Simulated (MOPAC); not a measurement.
Input for MOPAC: PM3 on SiH4 (SMILES [SiH4]).

```
PM3 1SCF PRECISE CHARGE=0 THREADS=1
H4Si

Si    -0.24613738 1     0.04687569 1     0.49853634 1
H      0.04355055 1     0.15977475 1    -0.95264155 1
H      0.70713302 1    -0.91810712 1     1.09116522 1
H     -1.63420295 1    -0.42679459 1     0.67625395 1
H     -0.06512832 1     1.37535047 1     1.12299427 1
```

It printed:

```
*******************************************************************************
 **                                                                           **
 **                              MOPAC v23.2.5                                **
 **                                                                           **
 *******************************************************************************
 ** MOPAC's Digital Object Identifier: https://doi.org/10.5281/zenodo.6511958 **
 **                                                                           **
 ** Please cite the open-source release paper for use of this MOPAC version:  **
 ** J. E. Moussa and J. J. P. Stewart (2026)                                  **
 ** MOPAC: An open-source semiempirical molecular orbital program             **
 ** J. Open Source Softw., 11(119), 8025, https://doi.org/10.21105/joss.08025 **
 *******************************************************************************

                              PM3 CALCULATION RESULTS

 *******************************************************************************
 *  PM3        - The PM3 Hamiltonian to be used
 *
 *
 *
 *                 CHARGE ON SYSTEM = 0
 *
 *
 *
 *  PRECISE    - TIGHTER CRITERIA TO BE USED
 *  1SCF       - DO 1 SCF AND THEN STOP
 *  THREADS=1  - MULTI-THREADING NOT USED
 *  T=         - A TIME OF 172800.0 SECONDS REQUESTED
 *  DUMP=N     - RESTART FILE WRITTEN EVERY 7200.0 SECONDS REQUESTED
 *******************************************************************************
PM3 1SCF PRECISE CHARGE=0 THREADS=1
 H4Si

   ATOM   CHEMICAL          X               Y               Z
  NUMBER   SYMBOL      (ANGSTROMS)     (ANGSTROMS)     (ANGSTROMS)

     1      Si         -0.24613738  *   0.04687569  *   0.49853634  *
     2       H          0.04355055  *   0.15977475  *  -0.95264155  *
     3       H          0.70713302  *  -0.91810712  *   1.09116522  *
     4       H         -1.63420295  *  -0.42679459  *   0.67625395  *
     5       H         -0.06512832  *   1.37535047  *   1.12299427  *



          CARTESIAN COORDINATES

    NO.       ATOM           X           Y           Z

     1        Si         -0.2461      0.0469      0.4985
     2         H          0.0436      0.1598     -0.9526
     3         H          0.7071     -0.9181      1.0912
     4         H         -1.6342     -0.4268      0.6763
     5         H         -0.0651      1.3754      1.1230

  H: (PM3): J. J. P. STEWART, J. COMP. CHEM. 10, 209 (1989).
 Si: (PM3): J. J. P. STEWART, J. COMP. CHEM. 10, 209 (1989).

           Empirical Formula: H4 Si  =     5 atoms



      MOLECULAR POINT GROUP   :   C1


      RHF CALCULATION, NO. OF DOUBLY OCCUPIED LEVELS = 4


 -------------------------------------------------------------------------------
 PM3 1SCF PRECISE CHARGE=0 THREADS=1
 H4Si



     1SCF WAS SPECIFIED, SO BFGS WAS NOT USED
     SCF FIELD WAS ACHIEVED


                              PM3 CALCULATION
                                                       MOPAC v23.2.5 Linux




          FINAL HEAT OF FORMATION =         12.55103 KCAL/MOL =      52.51353 KJ/MOL


          COSMO AREA              =         80.18 SQUARE ANGSTROMS
          COSMO VOLUME            =         65.74 CUBIC ANGSTROMS

          IONIZATION POTENTIAL    =         11.730463 EV
          HOMO LUMO ENERGIES (EV) =        -11.730  0.641
          NO. OF FILLED LEVELS    =          4
          MOLECULAR WEIGHT        =         32.1171         POINT GROUP:  C1

          MOLECULAR DIMENSIONS (Angstroms)

            Atom       Atom       Distance
            H     5    H     4     2.43090
            H     3    H     2     2.40402
            H     5    H     2     1.70829


          SCF CALCULATIONS        =          1





   ATOM   CHEMICAL          X               Y               Z
  NUMBER   SYMBOL      (ANGSTROMS)     (ANGSTROMS)     (ANGSTROMS)

     1      Si         -0.24613738  *   0.04687569  *   0.49853634  *
     2       H          0.04355055  *   0.15977475  *  -0.95264155  *
     3       H          0.70713302  *  -0.91810712  *   1.09116522  *
     4       H         -1.63420295  *  -0.42679459  *   0.67625395  *
     5       H         -0.06512832  *   1.37535047  *   1.12299427  *

                             CARTESIAN COORDINATES

   1   Si       -0.246137380     0.046875690     0.498536340
   2    H        0.043550550     0.159774750    -0.952641550
   3    H        0.707133020    -0.918107120     1.091165220
   4    H       -1.634202950    -0.426794590     0.676253950
   5    H       -0.065128320     1.375350470     1.122994270


           Empirical Formula: H4 Si  =     5 atoms



      MOLECULAR POINT GROUP   :   C1


                  EIGENVALUES
 -16.73852 -11.85116 -11.80875 -11.73046   0.64071   2.18854   2.22918   2.25238


              NET ATOMIC CHARGES AND DIPOLE CONTRIBUTIONS

  ATOM NO.   TYPE          CHARGE      No. of ELECS.   s-Pop       p-Pop
    1         Si           0.468476        3.5315     0.91387     2.61765
    2          H          -0.118753        1.1188     1.11875
    3          H          -0.116998        1.1170     1.11700
    4          H          -0.116071        1.1161     1.11607
    5          H          -0.116655        1.1167     1.11665
 DIPOLE           X         Y         Z       TOTAL
 POINT-CHG.    -0.028    -0.002     0.046     0.054
 HYBRID         0.012     0.001    -0.020     0.023
 SUM           -0.016    -0.001     0.026     0.031


          ATOMIC ORBITAL ELECTRON POPULATIONS

     Atom    s        px        py        pz
    1 Si   0.91387   0.87121   0.87197   0.87447
    2  H   1.11875
    3  H   1.11700
    4  H   1.11607
    5  H   1.11665

 **********************
 *                    *
 * JOB ENDED NORMALLY *
 *                    *
 **********************




 == MOPAC DONE ==
```

The run finished.

Cost: very roughly 0.010 core-seconds.
